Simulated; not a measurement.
Results of r²SCAN+rVV10 (PAW) for zinc-blende HgSe.

Settings: plane-wave cutoff 560 eV, 10×10×10 k mesh, Fermi–Dirac smearing 0.01 eV, scalar-relativistic PAW data made under PBE.

Pressure at four volumes; x = ln(V/28.998 Å³). One pressure is withheld.

```csv
V (Å³/atom),x,P (GPa)
27.258,-0.0619,?
27.838,-0.0408,2.42
28.998,0.0000,0.00
30.738,0.0583,-2.70
```

**Question.** Pass a parabola P(x) through the three rows shown, estimate the bulk modulus and its pressure derivative near zero pressure, and predict the withheld pressure.

**Answer.** Slopes between the rows: (0.00 − (2.42))/(0.0000 − (-0.0408)) = -59.31 and (-2.70 − (0.00))/(0.0583 − (0.0000)) = -46.31 GPa. Their difference over the span 0.0991 is c = 13.00/0.0991 = 131.2 GPa, so P(x) = 2.42 + (-59.31)(x − (-0.0408)) + 131.2 (x − (-0.0408))(x − (0.0000)). At the middle row B = −dP/dx = −[-59.31 + 131.2 × 0.0408] = 54.0 GPa, and B′ = dB/dP = 2c/B = 4.9. At x = -0.0619 the parabola gives 3.84 GPa; the run gives 3.86 GPa. The Birch–Murnaghan fit to the energies at all volumes has B0 = 53.6 GPa and B′ = 5.0.

Measured, for comparison: bulk modulus 50 GPa (temperature not stated, not corrected to a static lattice, our sources range from 48.5 to 51.6; as tabulated in Toher et al. (2017), arXiv:1611.05714). Computed (rounded) less measured: bulk modulus +7 % (+4 % to +11 % over the range). A static lattice is as a rule a little smaller and stiffer than an uncorrected measurement, which narrows the difference in the bulk modulus and would widen misses of the other sign.

Spin–orbit coupling is not included; it can open a gap where bands touch, and shift volumes and moduli.
